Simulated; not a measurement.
# O₂ (triplet): the correlation ladder at distance O1–O2 = 0.957 Å, 6-31G

Aim: climb from Hartree-Fock through coupled cluster and multireference methods for O₂ (triplet) at one geometry and basis, and see what each rung misses.

Program: an electronic-structure code, Gaussian basis. Level of theory: 6-31G, core rule «outside noble gas», up to 2 orbitals frozen. These are calculated values, not measurements.

The runs, in order: UHF; CCSD(T) on ROHF; CCSD(T) on UHF; BCCD(T) on ROHF; CISD; CCSDT(Q) on ROHF; CCSDT(Q) on UHF; CISDTQ; CCSDTQ on ROHF; CCSDTQ on UHF; CASSCF and MRCISD+Q, 4 electrons in 4 orbitals; CASSCF and NEVPT2, 4 electrons in 4 orbitals; CASSCF and MRCISD+Q, 12 electrons in 8 orbitals; CASSCF and NEVPT4(SD), 12 electrons in 8 orbitals; CASSCF and NEVPT2, 12 electrons in 8 orbitals; Full CI.

24 further runs of the same task are left out: 4 for a known fault of the program, 18 that didn't finish, 2 set aside as unsound or not needed.

### 1 The system

The geometry derives from a PBE0/def2-TZVP stationary point (not a proven minimum). One bond is set to the value named and the two fragments are kept rigid.

2 atoms, charge 0, spin multiplicity 3.

Atoms are counted from 1 here; the program's logs count them from 0.

Bond lengths: O1–O2 0.957 Å.

In the tables R marks a restricted open-shell determinant and U an unrestricted one; 'pair' is the active space of 4 electrons in 4 orbitals; 'valence' is the active space of 12 electrons in 8 orbitals; energies count from the table's Hartree-Fock row.

### 2 UHF

The input, in.yaml:

```yaml
crystal:
  periodic: [false, false, false]
  atoms:
    - {symbol: O, position_ang: [0.000000, 0.000000, 0.000000]}
    - {symbol: O, position_ang: [0.000000, 0.000000, 0.957000]}
basis:
  gaussian: {orbitals: 6-31G}
magnetization: {spin_polarized: true, initial_magnetization: 2}
hamiltonian: {xc: hf}
output: {orbitals: {seedname: orbitals}}
```

On the command line:

```sh
> dft run in.yaml --threads 1 --pin off --events-out ev --progress --plain --max-ram 2393MiB
```

Output:

```text
Functional definition: HF
  name "HF"
  cite "Fock, Z. Phys. 61, 126 (1930) doi:10.1007/BF01340294"
  parent pbe
  exchange = exact_x
  correlation = 0
157 factors; integrals over basis functions are off by at most 9.3e-5 eV
mean field evaluation 1: about -4063.8201 eV, gradient 1.1e1 eV
mean field evaluation 2: about -4063.9058 eV, gradient 1.1e1 eV
mean field evaluation 4: about -4064.4249 eV, gradient 7.6e-1 eV
mean field evaluation 8: about -4064.4268 eV, gradient 5.0e-5 eV
mean field -4064.42675922 eV, -149.3649284338 hartree, gradient 1.1e-5 eV, S^2 2.018774; 0 other end points of the search recorded, 0 dependent functions left out
reference -4064.42675922 eV, -149.3649284338 hartree; 9, 7 occupied and 9, 11 virtual orbitals, 157 factors
Total energy: -4064.42675922 eV, -149.3649284338 hartree
```

It took 0.63 s on 1 thread of Arm Neoverse V1, shared host.

From the report: ⟨S²⟩ of the determinant 2.019 (pure triplet: 2.00).

### 3 CCSD(T) on ROHF

The input, in.yaml:

```yaml
crystal:
  periodic: [false, false, false]
  atoms:
    - {symbol: O, position_ang: [0.000000, 0.000000, 0.000000]}
    - {symbol: O, position_ang: [0.000000, 0.000000, 0.957000]}
basis:
  gaussian: {orbitals: 6-31G}
magnetization: {spin_polarized: false, initial_magnetization: 2}
correlation: {method: ccsd_t, electrons: outside_noble_gas}
```

Same command.

Output (excerpt; [...] marks lines left out):

```text
Functional definition: HF
  name "HF"
  cite "Fock, Z. Phys. 61, 126 (1930) doi:10.1007/BF01340294"
  parent pbe
[...]
157 factors; integrals over basis functions are off by at most 9.3e-5 eV
[...]
mean field -4064.13063444 eV, -149.3540460489 hartree, gradient 3.2e-6 eV, S^2 2.000000; 0 other end points of the search recorded, 0 dependent functions left out
2 core orbitals not correlated: weight in the atoms' cores, before any rotation towards them, 1.000 or more for the frozen orbitals, at most 0.000 for the correlated occupied ones
reference -4064.13063444 eV, -149.3540460489 hartree; 7, 5 occupied and 9, 11 virtual orbitals, 157 factors
second order -5.07227439 eV of doubles, -0.18055296 eV of singles
cycle   1  -5.22895712 eV  change    2.9e-2 eV  update   3.2e-2
[...]
cycle   7  -5.34570206 eV  change   -1.5e-6 eV  update   5.2e-6
perturbative correction -0.07381235 eV, -0.0027125539 hartree
Total energy: -4069.55014885 eV, -149.5532095301 hartree
```

It took 1.4 s on 1 thread of Arm Neoverse V1, shared host.

From the report: correlation -5.4195 eV; T1 0.013; largest double amplitude 0.07.

### 4 CCSD(T) on UHF

Changes to in.yaml since step 3:

```diff
@@ -7,3 +7,3 @@
   gaussian: {orbitals: 6-31G}
-magnetization: {spin_polarized: false, initial_magnetization: 2}
+magnetization: {spin_polarized: true, initial_magnetization: 2}
 correlation: {method: ccsd_t, electrons: outside_noble_gas}
```

Launched as before.

Output (excerpt; [...] marks lines left out):

```text
Functional definition: HF
  name "HF"
  cite "Fock, Z. Phys. 61, 126 (1930) doi:10.1007/BF01340294"
  parent pbe
[...]
157 factors; integrals over basis functions are off by at most 9.3e-5 eV
[...]
mean field -4064.42675922 eV, -149.3649284338 hartree, gradient 8.0e-6 eV, S^2 2.018774; 0 other end points of the search recorded, 0 dependent functions left out
2 core orbitals not correlated: weight in the atoms' cores, before any rotation towards them, 1.000 or more for the frozen orbitals, at most 0.000 for the correlated occupied ones
reference -4064.42675922 eV, -149.3649284338 hartree; 7, 5 occupied and 9, 11 virtual orbitals, 157 factors
second order -4.84014637 eV of doubles, -0.00000000 eV of singles
cycle   1  -4.91675760 eV  change   -7.7e-2 eV  update   3.8e-2
[...]
cycle   7  -5.06181232 eV  change   -5.2e-6 eV  update   5.8e-6
perturbative correction -0.06441910 eV, -0.0023673583 hartree
Total energy: -4069.55299064 eV, -149.5533139640 hartree
```

It took 0.3 s on 1 thread of Arm Neoverse V1, shared host.

From the report: ⟨S²⟩ of the determinant 2.019 (pure triplet: 2.00); correlation -5.1262 eV; T1 0.009; largest double amplitude 0.07.

### 5 BCCD(T) on ROHF

The input, in.yaml:

```yaml
crystal:
  periodic: [false, false, false]
  atoms:
    - {symbol: O, position_ang: [0.000000, 0.000000, 0.000000]}
    - {symbol: O, position_ang: [0.000000, 0.000000, 0.957000]}
basis:
  gaussian: {orbitals: 6-31G}
magnetization: {spin_polarized: false, initial_magnetization: 2}
correlation: {method: bccd_t, electrons: outside_noble_gas}
```

Same command.

Output (excerpt; [...] marks lines left out):

```text
Functional definition: HF
  name "HF"
  cite "Fock, Z. Phys. 61, 126 (1930) doi:10.1007/BF01340294"
  parent pbe
[...]
157 factors; integrals over basis functions are off by at most 9.3e-5 eV
[...]
mean field -4064.13063444 eV, -149.3540460489 hartree, gradient 3.2e-6 eV, S^2 2.000000; 0 other end points of the search recorded, 0 dependent functions left out
2 core orbitals not correlated: weight in the atoms' cores, before any rotation towards them, 1.000 or more for the frozen orbitals, at most 0.000 for the correlated occupied ones
reference -4064.13063444 eV, -149.3540460489 hartree; 7, 5 occupied and 9, 11 virtual orbitals, 157 factors
second order -5.07227439 eV of doubles, -0.18055296 eV of singles
cycle   1  -5.24599303 eV  change    1.2e-2 eV  update   3.1e-2
[...]
cycle   7  -5.34981343 eV  change   -7.1e-6 eV  update   6.1e-6
perturbative correction -0.07071827 eV, -0.0025988485 hartree
Total energy: -4069.55116614 eV, -149.5532469148 hartree
```

It took 0.43 s on 1 thread of Arm Neoverse V1, shared host.

From the report: correlation -5.4205 eV; largest double amplitude 0.07.

### 6 CISD

Changes to in.yaml since step 5:

```diff
@@ -8,2 +8,2 @@
 magnetization: {spin_polarized: false, initial_magnetization: 2}
-correlation: {method: bccd_t, electrons: outside_noble_gas}
+correlation: {active_space: {ras: {orbitals: [5, 2, 9], electrons: 12, max_holes: 2, max_particles: 2}, fixed_orbitals: true}}
```

Launched as before.

Output:

```text
Functional definition: HF
  name "HF"
  cite "Fock, Z. Phys. 61, 126 (1930) doi:10.1007/BF01340294"
  parent pbe
  exchange = exact_x
  correlation = 0
157 factors; integrals over basis functions are off by at most 9.3e-5 eV
mean field evaluation 1: about -4063.5774 eV, gradient 1.4e1 eV
mean field evaluation 2: about -4063.6620 eV, gradient 1.4e1 eV
mean field evaluation 4: about -4064.1302 eV, gradient 9.9e-1 eV
mean field evaluation 8: about -4064.1306 eV, gradient 3.5e-4 eV
mean field -4064.13063444 eV, -149.3540460489 hartree, gradient 3.2e-6 eV, S^2 2.000000; 0 other end points of the search recorded, 0 dependent functions left out
reference -4064.13063444 eV, -149.3540460489 hartree; 9, 7 occupied and 9, 11 virtual orbitals, 157 factors
state -4069.23530256 eV, -149.5416391422 hartree
Total energy: -4069.23530256 eV, -149.5416391422 hartree
```

Wall time 1.2 s (1 thread of Arm Neoverse V1, shared host).

From the report: 2,398 determinants.

### 7 CCSDT(Q) on ROHF

Changes to in.yaml since step 6:

```diff
@@ -8,2 +8,2 @@
 magnetization: {spin_polarized: false, initial_magnetization: 2}
-correlation: {active_space: {ras: {orbitals: [5, 2, 9], electrons: 12, max_holes: 2, max_particles: 2}, fixed_orbitals: true}}
+correlation: {method: ccsdt_q, electrons: outside_noble_gas}
```

Same command.

Output (excerpt; [...] marks lines left out):

```text
Functional definition: HF
  name "HF"
  cite "Fock, Z. Phys. 61, 126 (1930) doi:10.1007/BF01340294"
  parent pbe
[...]
266 factors; integrals over basis functions are off by at most 2.7e-8 eV
[...]
mean field -4064.13083616 eV, -149.3540534620 hartree, gradient 3.2e-6 eV, S^2 2.000000; 0 other end points of the search recorded, 0 dependent functions left out
2 core orbitals not correlated: weight in the atoms' cores, before any rotation towards them, 1.000 or more for the frozen orbitals, at most 0.000 for the correlated occupied ones
reference -4064.13083616 eV, -149.3540534620 hartree; 7, 5 occupied and 9, 11 virtual orbitals, 266 factors
second order -5.07235873 eV of doubles, -0.18055650 eV of singles
cycle   1  -5.22903083 eV  change    2.9e-2 eV  update   3.7e-2
[...]
cycle  10  -5.42400694 eV  change    1.2e-7 eV  update   3.2e-7
perturbative correction -0.01772486 eV, -0.0006513764 hartree
Total energy: -4069.57256795 eV, -149.5540334168 hartree
```

It took 4.2 s on 1 thread of Arm Neoverse V1, shared host.

From the report: correlation -5.4417 eV; T1 0.013; largest double amplitude 0.08.

### 8 CCSDT(Q) on UHF

Changes to in.yaml since step 7:

```diff
@@ -7,3 +7,3 @@
   gaussian: {orbitals: 6-31G}
-magnetization: {spin_polarized: false, initial_magnetization: 2}
+magnetization: {spin_polarized: true, initial_magnetization: 2}
 correlation: {method: ccsdt_q, electrons: outside_noble_gas}
```

The command is unchanged.

Output (excerpt; [...] marks lines left out):

```text
Functional definition: HF
  name "HF"
  cite "Fock, Z. Phys. 61, 126 (1930) doi:10.1007/BF01340294"
  parent pbe
[...]
266 factors; integrals over basis functions are off by at most 2.7e-8 eV
[...]
mean field -4064.42696771 eV, -149.3649360960 hartree, gradient 8.1e-6 eV, S^2 2.018774; 0 other end points of the search recorded, 0 dependent functions left out
2 core orbitals not correlated: weight in the atoms' cores, before any rotation towards them, 1.000 or more for the frozen orbitals, at most 0.000 for the correlated occupied ones
reference -4064.42696771 eV, -149.3649360960 hartree; 7, 5 occupied and 9, 11 virtual orbitals, 266 factors
second order -4.84022336 eV of doubles, -0.00000000 eV of singles
cycle   1  -4.91682401 eV  change   -7.7e-2 eV  update   4.2e-2
[...]
cycle  10  -5.12962885 eV  change    8.8e-8 eV  update   4.1e-7
perturbative correction -0.01655190 eV, -0.0006082712 hartree
Total energy: -4069.57314847 eV, -149.5540547506 hartree
```

It took 3.5 s on 1 thread of Arm Neoverse V1, shared host.

From the report: ⟨S²⟩ of the determinant 2.019 (pure triplet: 2.00); correlation -5.1462 eV; T1 0.008; largest double amplitude 0.08.

### 9 CISDTQ

The input, in.yaml:

```yaml
crystal:
  periodic: [false, false, false]
  atoms:
    - {symbol: O, position_ang: [0.000000, 0.000000, 0.000000]}
    - {symbol: O, position_ang: [0.000000, 0.000000, 0.957000]}
basis:
  gaussian: {orbitals: 6-31G}
magnetization: {spin_polarized: false, initial_magnetization: 2}
correlation: {active_space: {ras: {orbitals: [5, 2, 9], electrons: 12, max_holes: 4, max_particles: 4}, fixed_orbitals: true}}
```

Same command.

Output:

```text
Functional definition: HF
  name "HF"
  cite "Fock, Z. Phys. 61, 126 (1930) doi:10.1007/BF01340294"
  parent pbe
  exchange = exact_x
  correlation = 0
157 factors; integrals over basis functions are off by at most 9.3e-5 eV
mean field evaluation 1: about -4063.5774 eV, gradient 1.4e1 eV
mean field evaluation 2: about -4063.6620 eV, gradient 1.4e1 eV
mean field evaluation 4: about -4064.1302 eV, gradient 9.9e-1 eV
mean field evaluation 8: about -4064.1306 eV, gradient 3.5e-4 eV
mean field -4064.13063444 eV, -149.3540460489 hartree, gradient 3.2e-6 eV, S^2 2.000000; 0 other end points of the search recorded, 0 dependent functions left out
reference -4064.13063444 eV, -149.3540460489 hartree; 9, 7 occupied and 9, 11 virtual orbitals, 157 factors
state -4069.56269692 eV, -149.5536706631 hartree
Total energy: -4069.56269692 eV, -149.5536706631 hartree
```

Wall time 13 s (1 thread of Arm Neoverse V1, shared host).

From the report: 265,424 determinants.

### 10 CCSDTQ on ROHF

Changes to in.yaml since step 9:

```diff
@@ -8,2 +8,2 @@
 magnetization: {spin_polarized: false, initial_magnetization: 2}
-correlation: {active_space: {ras: {orbitals: [5, 2, 9], electrons: 12, max_holes: 4, max_particles: 4}, fixed_orbitals: true}}
+correlation: {method: ccsdtq, electrons: outside_noble_gas}
```

Same command.

Output (excerpt; [...] marks lines left out):

```text
Functional definition: HF
  name "HF"
  cite "Fock, Z. Phys. 61, 126 (1930) doi:10.1007/BF01340294"
  parent pbe
[...]
266 factors; integrals over basis functions are off by at most 2.7e-8 eV
[...]
mean field -4064.13083616 eV, -149.3540534620 hartree, gradient 3.2e-6 eV, S^2 2.000000; 0 other end points of the search recorded, 0 dependent functions left out
2 core orbitals not correlated: weight in the atoms' cores, before any rotation towards them, 1.000 or more for the frozen orbitals, at most 0.000 for the correlated occupied ones
reference -4064.13083616 eV, -149.3540534620 hartree; 7, 5 occupied and 9, 11 virtual orbitals, 266 factors
second order -5.07235873 eV of doubles, -0.18055650 eV of singles
cycle   1  -5.22903083 eV  change    2.9e-2 eV  update   3.7e-2
[...]
cycle  10  -5.44092757 eV  change    1.2e-6 eV  update   6.4e-7
Total energy: -4069.57176373 eV, -149.5540038623 hartree
```

Wall time 45 s (1 thread of Arm Neoverse V1, shared host); peak memory 0.6 GiB.

From the report: correlation -5.4409 eV; T1 0.013; largest double amplitude 0.08.

### 11 CCSDTQ on UHF

Changes to in.yaml since step 10:

```diff
@@ -7,3 +7,3 @@
   gaussian: {orbitals: 6-31G}
-magnetization: {spin_polarized: false, initial_magnetization: 2}
+magnetization: {spin_polarized: true, initial_magnetization: 2}
 correlation: {method: ccsdtq, electrons: outside_noble_gas}
```

Launched as before.

Output (excerpt; [...] marks lines left out):

```text
Functional definition: HF
  name "HF"
  cite "Fock, Z. Phys. 61, 126 (1930) doi:10.1007/BF01340294"
  parent pbe
[...]
266 factors; integrals over basis functions are off by at most 2.7e-8 eV
[...]
mean field -4064.42696771 eV, -149.3649360960 hartree, gradient 8.1e-6 eV, S^2 2.018774; 0 other end points of the search recorded, 0 dependent functions left out
2 core orbitals not correlated: weight in the atoms' cores, before any rotation towards them, 1.000 or more for the frozen orbitals, at most 0.000 for the correlated occupied ones
reference -4064.42696771 eV, -149.3649360960 hartree; 7, 5 occupied and 9, 11 virtual orbitals, 266 factors
second order -4.84022336 eV of doubles, -0.00000000 eV of singles
cycle   1  -4.91682401 eV  change   -7.7e-2 eV  update   4.3e-2
[...]
cycle  10  -5.14586228 eV  change    9.2e-7 eV  update   7.4e-7
Total energy: -4069.57282999 eV, -149.5540430467 hartree
```

Wall time 45 s (1 thread of Arm Neoverse V1, shared host); peak memory 0.6 GiB.

From the report: ⟨S²⟩ of the determinant 2.019 (pure triplet: 2.00); correlation -5.1459 eV; T1 0.008; largest double amplitude 0.08.

### 12 CASSCF and MRCISD+Q, 4 electrons in 4 orbitals

The input, in.yaml:

```yaml
crystal:
  periodic: [false, false, false]
  atoms:
    - {symbol: O, position_ang: [0.000000, 0.000000, 0.000000]}
    - {symbol: O, position_ang: [0.000000, 0.000000, 0.957000]}
basis:
  gaussian: {orbitals: 6-31G}
magnetization: {spin_polarized: false, initial_magnetization: 2}
correlation: {method: fic_mrcisd_q, electrons: outside_noble_gas, active_space: {window: {electrons: 4, orbitals: 4}}}
```

Same command.

Output (excerpt; [...] marks lines left out):

```text
Functional definition: HF
  name "HF"
  cite "Fock, Z. Phys. 61, 126 (1930) doi:10.1007/BF01340294"
  parent pbe
[...]
157 factors; integrals over basis functions are off by at most 9.3e-5 eV
[...]
mean field -4064.13063444 eV, -149.3540460489 hartree, gradient 3.2e-6 eV, S^2 2.000000; 0 other end points of the search recorded, 0 dependent functions left out
reference -4064.13063444 eV, -149.3540460489 hartree; 9, 7 occupied and 9, 11 virtual orbitals, 157 factors
state -4064.49113483 eV, -149.3672941938 hartree
contracted CI cycle   1: correlation 0.00000000 eV, 0.0000000000 hartree, residual 2.21e1 eV
contracted CI cycle   2: correlation -4.52951517 eV, -0.1664566123 hartree, residual 4.36e0 eV
contracted CI cycle   3: correlation -4.73880619 eV, -0.1741479155 hartree, residual 1.17e0 eV
contracted CI cycle   4: correlation -4.75603182 eV, -0.1747809457 hartree, residual 3.31e-1 eV
contracted CI cycle   5: correlation -4.75748287 eV, -0.1748342707 hartree, residual 1.20e-1 eV
contracted CI cycle   6: correlation -4.75767180 eV, -0.1748412138 hartree, residual 3.90e-2 eV
contracted CI cycle   7: correlation -4.75769021 eV, -0.1748418905 hartree, residual 1.26e-2 eV
contracted CI cycle   8: correlation -4.75769191 eV, -0.1748419529 hartree, residual 3.67e-3 eV
contracted CI cycle   9: correlation -4.75769205 eV, -0.1748419581 hartree, residual 9.47e-4 eV
state -4064.49113483 eV, -149.3672941938 hartree; corrected -4069.49489086 eV, -149.5511788363 hartree
Total energy: -4069.49489086 eV, -149.5511788363 hartree
```

Wall time 0.54 s (1 thread of Arm Neoverse V1, shared host).

From the report: 4 determinants; active occupations 1.99, 1.00, 1.00, 0.01.

### 13 CASSCF and NEVPT2, 4 electrons in 4 orbitals

The input, in.yaml:

```yaml
crystal:
  periodic: [false, false, false]
  atoms:
    - {symbol: O, position_ang: [0.000000, 0.000000, 0.000000]}
    - {symbol: O, position_ang: [0.000000, 0.000000, 0.957000]}
basis:
  gaussian: {orbitals: 6-31G}
magnetization: {spin_polarized: false, initial_magnetization: 2}
correlation: {method: sc_nevpt2, electrons: outside_noble_gas, active_space: {window: {electrons: 4, orbitals: 4}}}
```

Same command.

Output:

```text
Functional definition: HF
  name "HF"
  cite "Fock, Z. Phys. 61, 126 (1930) doi:10.1007/BF01340294"
  parent pbe
  exchange = exact_x
  correlation = 0
157 factors; integrals over basis functions are off by at most 9.3e-5 eV
mean field evaluation 1: about -4063.5774 eV, gradient 1.4e1 eV
mean field evaluation 2: about -4063.6620 eV, gradient 1.4e1 eV
mean field evaluation 4: about -4064.1302 eV, gradient 9.9e-1 eV
mean field evaluation 8: about -4064.1306 eV, gradient 3.5e-4 eV
mean field -4064.13063444 eV, -149.3540460489 hartree, gradient 3.2e-6 eV, S^2 2.000000; 0 other end points of the search recorded, 0 dependent functions left out
reference -4064.13063444 eV, -149.3540460489 hartree; 9, 7 occupied and 9, 11 virtual orbitals, 157 factors
state -4064.49113483 eV, -149.3672941938 hartree
state -4064.49113483 eV, -149.3672941938 hartree; corrected -4069.39906050 eV, -149.5476571355 hartree
Total energy: -4069.39906050 eV, -149.5476571355 hartree
```

It took 0.15 s on 1 thread of Arm Neoverse V1, shared host.

From the report: 4 determinants; active occupations 1.99, 1.00, 1.00, 0.01.

### 14 CASSCF and MRCISD+Q, 12 electrons in 8 orbitals

The input, in.yaml:

```yaml
crystal:
  periodic: [false, false, false]
  atoms:
    - {symbol: O, position_ang: [0.000000, 0.000000, 0.000000]}
    - {symbol: O, position_ang: [0.000000, 0.000000, 0.957000]}
basis:
  gaussian: {orbitals: 6-31G}
magnetization: {spin_polarized: false, initial_magnetization: 2}
correlation: {method: fic_mrcisd_q, electrons: outside_noble_gas, active_space: {window: {electrons: 12, orbitals: 8}, shells: [{species: O, l: s, shell: 2}, {species: O, l: p, shell: 2}]}}
```

The command is unchanged.

Output (excerpt; [...] marks lines left out):

```text
Functional definition: HF
  name "HF"
  cite "Fock, Z. Phys. 61, 126 (1930) doi:10.1007/BF01340294"
  parent pbe
[...]
266 factors; integrals over basis functions are off by at most 2.7e-8 eV
[...]
mean field -4064.13083616 eV, -149.3540534620 hartree, gradient 3.2e-6 eV, S^2 2.000000; 0 other end points of the search recorded, 0 dependent functions left out
reference -4064.13083616 eV, -149.3540534620 hartree; 9, 7 occupied and 9, 11 virtual orbitals, 266 factors
state -4065.81777487 eV, -149.4160473163 hartree
contracted CI cycle   1: correlation 0.00000000 eV, 0.0000000000 hartree, residual 1.89e1 eV
contracted CI cycle   2: correlation -3.43033403 eV, -0.1260624503 hartree, residual 3.51e0 eV
contracted CI cycle   3: correlation -3.55300734 eV, -0.1305706113 hartree, residual 8.33e-1 eV
contracted CI cycle   4: correlation -3.56099219 eV, -0.1308640491 hartree, residual 1.70e-1 eV
contracted CI cycle   5: correlation -3.56131829 eV, -0.1308760332 hartree, residual 3.38e-2 eV
contracted CI cycle   6: correlation -3.56132972 eV, -0.1308764533 hartree, residual 5.76e-3 eV
contracted CI cycle   7: correlation -3.56133004 eV, -0.1308764651 hartree, residual 1.08e-3 eV
state -4065.81777487 eV, -149.4160473163 hartree; corrected -4069.51843354 eV, -149.5520440138 hartree
Total energy: -4069.51843354 eV, -149.5520440138 hartree
Checks for a lower state left out: starts, orbital_swaps
```

Run time: 1.2 s. Hardware: 1 thread of Arm Neoverse V1, shared host.

From the report: 96 determinants; active occupations 2.00, 2.00, 1.99, 1.98, 1.98, 1.02, 1.02, 0.02.

(Continued in part 2 of 2.)
